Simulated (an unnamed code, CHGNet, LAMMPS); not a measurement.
# How well does each level of theory give the enthalpy of formation of zinc-blende ZnS?

Reference value: -1.07 eV/atom (measured, 298 K, no zero-point or thermal correction; as tabulated in Zhang et al. (2018), doi:10.1038/s41524-018-0065-z).

```json
[
 {"level (code)": "Stillinger–Weber CdTeZnSeHgS0.sw (LAMMPS)", "value (eV/atom)": "-1.117", "difference (eV/atom)": "-0.047"},
 {"level (code)": "CHGNet-r²SCAN (CHGNet)", "value (eV/atom)": "-0.970", "difference (eV/atom)": "+0.100"},
 {"level (code)": "LDA (unnamed code)", "value (eV/atom)": "-0.845", "difference (eV/atom)": "+0.225"},
 {"level (code)": "PBE (unnamed code)", "value (eV/atom)": "-0.823", "difference (eV/atom)": "+0.247"},
 {"level (code)": "PBEsol (unnamed code)", "value (eV/atom)": "-0.822", "difference (eV/atom)": "+0.248"},
 {"level (code)": "rVV10 (unnamed code)", "value (eV/atom)": "-0.860", "difference (eV/atom)": "+0.210"},
 {"level (code)": "r²SCAN+rVV10 (unnamed code)", "value (eV/atom)": "-0.973", "difference (eV/atom)": "+0.097"}
]
```

Leaving aside Stillinger–Weber CdTeZnSeHgS0.sw, which can be fitted to such values or carry a doubt: Nearest, and alike: r²SCAN+rVV10 (+0.097 eV/atom), CHGNet-r²SCAN (+0.100 eV/atom). Farthest off: PBE (+0.247 eV/atom), PBEsol (+0.248 eV/atom). Within 0.2 eV/atom: CHGNet-r²SCAN, r²SCAN+rVV10. All 6 levels lie above the reference.

The measured value isn't corrected to a static lattice, so vibrations enter the comparison.  Stillinger–Weber CdTeZnSeHgS0.sw: the potential file covers more elements than this solid holds. Each level is taken at its own relaxed cell. The unnamed code's density-functional and Hartree–Fock values are scalar-relativistic unless marked +SOC, with PAW data made under PBE.

Empirical potentials (Stillinger–Weber CdTeZnSeHgS0.sw) are fitted to chosen data, which need not cover the solid at hand: agreement can be built in, and what lay outside the fit can be far off. Machine-learned potentials (CHGNet-r²SCAN) are trained on DFT data, which may include these solids.

Differences are worked out from the printed values.

The unnamed code is an electronic-structure program.
